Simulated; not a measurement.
System: chalcopyrite ZnSiP₂. Method: PBEsol (PAW).

Settings: plane-wave cutoff 520 eV, 10×10×10 k mesh, Fermi–Dirac smearing 0.01 eV, scalar-relativistic PAW data made under PBE.

Cell (measured lattice):

```cif
data_P4Si2Zn2
_chemical_formula_sum 'Zn2 Si2 P4'
_space_group_name_H-M_alt 'P 1'
_space_group_IT_number 1
_cell_length_a 6.46514
_cell_length_b 6.46514
_cell_length_c 6.46514
_cell_angle_alpha 130.638
_cell_angle_beta 130.638
_cell_angle_gamma 72.388
loop_
_space_group_symop_operation_xyz
  'x, y, z'
loop_
_atom_site_label
_atom_site_type_symbol
_atom_site_fract_x
_atom_site_fract_y
_atom_site_fract_z
_atom_site_occupancy
Zn1 Zn 0.00000 0.00000 0.00000 1
Zn2 Zn 0.75000 0.25000 0.50000 1
Si1 Si 0.50000 0.50000 0.00000 1
Si2 Si 0.25000 0.75000 0.50000 1
P1 P 0.87500 0.85974 0.48474 1
P2 P 0.14026 0.62500 0.01526 1
P3 P 0.37500 0.39026 0.51526 1
P4 P 0.60974 0.12500 0.98474 1
```

Question: Predict the band gap.

Answer: 
* **band gap**: 1.13 eV (direct)

Measured, for comparison: band gap 2.1 eV (temperature not stated, no zero-point or thermal correction, single crystal, optical, our sources range from 2.07 to 2.30; as tabulated in Martinez et al. (2015), arXiv:1506.05371). Computed (rounded) less measured: band gap -0.97 eV (-0.94 eV to -1.17 eV over the range).

Note: cell and atoms aren't relaxed at this level (pressure -1.4 GPa).

Computed values are for the static lattice.
